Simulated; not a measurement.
## Property card for YN

YN:
```xyz
2
Lattice="0.0000 2.4479 2.4479 2.4479 0.0000 2.4479 2.4479 2.4479 0.0000" Properties=species:S:1:pos:R:3 pbc="T T T"
Y      2.4479     2.4479     2.4479
N      0.0000     0.0000     0.0000
```

Space group Fm-3m (No. 225), rock salt; conventional cell a = b = c = 4.8958 Å, α = β = γ = 90.00°.

Method: the unnamed program at the r²SCAN level (PAW). Structure relaxed to zero pressure with the same functional. Other levels are named where they apply.

**Cell and energy**

- Volume per atom = 14.67 Å³
- Density = 5.83 g/cm³
- Formation energy from the elements (no fitted shifts) = -190 kJ/mol of atoms

**Electronic structure**

- Band gap: 0.58 eV (indirect)
- Valence-band maximum: at Γ
- Conduction-band minimum: at X (3 equivalent valleys)
- Smallest direct gap on the standard path: 0.98 eV
- Electron effective mass: 0.15, 0.15, 1.3 mₑ (principal values)
- Hole effective mass, band 1 of 3 at the edge: 1.1 along [100], 1.1 along [110], 0.49 along [111] (mₑ)
- Hole effective mass, band 2 of 3 at the edge: 1.1 along [100], 0.39 along [110], 0.49 along [111] (mₑ)
- Hole effective mass, band 3 of 3 at the edge: 0.17 along [100], 0.23 along [110], 0.27 along [111] (mₑ)

**Mechanics**

- Bulk modulus (Birch–Murnaghan fit) = 169 GPa
- Pressure derivative B′ = 4.2

Measured values beside these (the calculation is for a static lattice, so differences also hold thermal and zero-point effects unless the basis says static lattice):

```tsv
quantity	measured	r²SCAN	basis and source
a (Å)	4.877	4.896	temperature not stated; as given in G. Soto, M.G. Moreno-Armenta, A. Reyes-Serrato, Computational Materials Science (2007), arXiv:cond-mat/0703568
ΔH_f (eV/atom)	-1.55	-1.97	room temperature; 298 K; as given in Rico Friedrich, Stefano Curtarolo, The Journal of Chemical Physics (2024), arXiv:2310.18187
```

Symmetry was held in the r²SCAN relaxation. The run is not spin-polarised. The references are the lowest solids computed at this level, not always the standard phases (solids in place of the gases). Spin–orbit coupling is left out wherever it is not named.

Potentials: the later of the program's two PAW sets.
